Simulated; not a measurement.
bcc Ta was calculated with PBEsol (plane waves, PAW).

Numerical settings: plane-wave cutoff 520 eV, 24×24×24 k mesh, Fermi–Dirac smearing 0.05 eV, scalar-relativistic PAW data made under PBE.

Equation-of-state points:

```csv
V (Å³/atom),E − E_lowest (meV/atom),P (GPa)
16.598,45.89,14.58
16.951,19.74,9.24
17.305,4.80,4.40
17.658,0.00,0.02
18.011,4.39,-3.94
18.364,17.10,-7.54
18.717,37.37,-10.80
```

Task: Estimate the bulk modulus from the pressures at 17.305 and 18.011 Å³/atom, and compare it with a fit to all energies.

Result: B = −V dP/dV. Between V = 17.305 and 18.011 Å³/atom, dP/dV = (-3.94 − (4.40))/(18.011 − 17.305) = -11.8 GPa per Å³/atom; at the midpoint 17.658 Å³/atom this gives B ≈ 209 GPa. The third-order Birch–Murnaghan fit gives V0 = 17.660 Å³/atom, B0 = 208 GPa, B′ = 3.9, which lies within 1 % of that estimate.

Measured, for comparison: bulk modulus 198 GPa (corrected for temperature and zero-point phonon effects, sources range from 194 to 203; as tabulated in Levämäki et al. (2014), arXiv:1402.3671); equilibrium volume per atom 17.95 Å³/atom (static lattice: zero-point anharmonic expansion removed; as tabulated in Mejia-Rodriguez and Trickey (2018), arXiv:1807.09216). Computed less measured: bulk modulus +5 % (+2.5 % to +7 % over the range), equilibrium volume per atom -1.6 %.

Spin–orbit coupling is not included.
